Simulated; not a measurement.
**Computed properties of SnS2**

SnS₂:
```xyz
3
Lattice="3.6627 0.0000 0.0000 -1.8314 3.1720 0.0000 0.0000 0.0000 6.0077" Properties=species:S:1:pos:R:3 pbc="T T T"
Sn     0.0000     0.0000     0.0000
S      0.0000     2.1147     1.4619
S      1.8314     1.0573     4.5458
```

Space group P-3m1 (No. 164), CdI2 type; conventional cell a = b = 3.663 Å, c = 6.008 Å, α = β = 90.00°, γ = 120.00°.

Method: r²SCAN+D4 (plane waves, PAW). The cell and atoms are relaxed at this level. Other levels are named where they apply.

### Cell and energy

* **Volume per atom**: 23.27 Å³
* **Density**: 4.35 g/cm³
* **Formation energy from the elements (no fitted shifts)**: -517 meV/atom

### Electronic structure

- Band gap = 1.79 eV (indirect)
- Valence-band maximum = on the K–Γ line, 73 % of the way from K
- Conduction-band minimum = off the standard path, at k = (0.000, 0.466, 0.320) in fractions of the reciprocal vectors
- Smallest direct gap on the standard path = 2.24 eV
- Electron effective mass = 0.24, 0.72, 0.81 mₑ (principal values)
- Electron effective mass with spin–orbit coupling = 0.24, 0.72, 0.81 mₑ (principal values)
- Hole effective mass = 0.56, 3.1, 6.2 mₑ (principal values)
- Hole effective mass with spin–orbit coupling = 0.54, 3.6, 7.4 mₑ (principal values)
- HSE06 gap on the r²SCAN+D4 cell = 2.36 eV
- Gap with spin–orbit coupling = 1.79 eV

### Mechanics

Bulk modulus (Birch–Murnaghan fit): 22.2 GPa
Pressure derivative B′: 12.2
Elastic constants (relaxed ions, GPa): C11 = 134, C12 = 35.0, C13 = 9.7, C14 = -0.7, C33 = 25.1, C44 = 8.2
Mechanical stability: stable (all eigenvalues of C positive)
Hill bulk and shear moduli: 33.5 and 21.7 GPa
Young's modulus: 53.5 GPa
Poisson's ratio: 0.23
Debye temperature from the elastic constants: 258 K

### Phonons

- Highest zone-centre frequency (without LO–TO term): 345 cm⁻¹
- Zone-centre stability: no imaginary mode at Γ

### Charges

Bader charges: Sn +1.70, S -0.85 e

Measured values beside these (the calculation is for a static lattice, so differences also hold thermal and zero-point effects unless the basis says static lattice):

| quantity | measured | r²SCAN+D4 | basis and source |
|---|---|---|---|
| gap (eV) | 2.18 | 1.79 (1.79 with spin–orbit coupling); HSE06 2.36 | indirect; temperature not stated; as given in Joseph M. Gonzalez, Ivan I. Oleynik, Physical review. B. (2016), arXiv:1609.04381 |
| a (Å) | 3.646 | 3.663 | room temperature; as given in arXiv:1803.05430 |
| c (Å) | 5.893 | 6.008 | room temperature; as given in arXiv:1803.05430 |
| ΔH_f (eV/atom) | -0.53 | -0.52 | room temperature; 298 K; as given in Yubo Zhang, Daniil A. Kitchaev, Julia Yang et al., npj Computational Materials (2018), doi:10.1038/s41524-018-0065-z |

The cell was relaxed with r²SCAN+D4 under the symmetry of its start. The references are the lowest solids computed at this level, not always the standard phases. Scalar-relativistic: spin–orbit coupling is off unless named, which matters more the heavier the elements.

Potentials: the later of the program's two PAW sets.
